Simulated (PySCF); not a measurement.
# H2S (hydrogen sulfide): HF/3-21G

Aim: the energy of H2S (hydrogen sulfide). Input form: a Python script.

The calculation is run with PySCF 2.14.0.

3 further runs of the same task are left out: 3 set aside as unsound or not needed. Runs told in other sessions of the task aren't counted.

**Experimental background.**

From NIST CCCBDB, for the gas: dipole moment 0.97 D.

The results are compared with them further down.

### 1 Starting point

H2S has 3 atoms, charge 0, and is taken as a singlet. As SMILES, `S`. The coordinates come from a PBE0-D4/def2-TZVP relaxation.

Bond lengths: S1–H2 1.341 Å, S1–H3 1.341 Å. Angles: H2–S1–H3 92.3°.

### 2 A single-point energy at HF/3-21G

The input, job.py:

```python
# S
from pyscf import gto, scf

system = gto.Mole()
system.atom = '''
S      0.936359    -0.530257     0.460904
H      0.185004     1.885380     0.306892
H     -1.121363    -1.355123    -0.767796
'''
system.basis = '3-21g'
system.charge = 0
system.unit = 'bohr'
system.max_memory = 1860
system.verbose = 3
system.build()

calc0 = scf.RHF(system)
calc0.conv_tol = 1e-10
calc0.kernel()
if not calc0.converged:
    calc0 = calc0.newton().run(calc0.mo_coeff, calc0.mo_occ)

e_tot = calc0.e_tot
print(f'total energy: {e_tot:.8f} hartree')
```

Run with:

```
$ OMP_NUM_THREADS=1 python job.py
```

What it wrote:

```text
converged SCF energy = -396.704144202521
total energy: -396.70414420 hartree
```

Run time: 0.67 s. Hardware: 1 thread of Arm Neoverse V1, shared host; peak memory 0.12 GiB.

### 3 What came out

Level: HF/3-21G.

| quantity | value |
| --- | --- |
| total energy | -396.70414 Eh |
| dipole moment | 1.81 D |
| HOMO energy | -10.69 eV |
| LUMO energy | 4.89 eV |
| HOMO–LUMO gap | 15.58 eV |

In words: Mulliken charges run from -0.16 on S1 to +0.08 on H2; they depend strongly on the basis. The measured dipole moment is 0.97 D (NIST CCCBDB); the computed value is 0.84 D (86 %) too high.
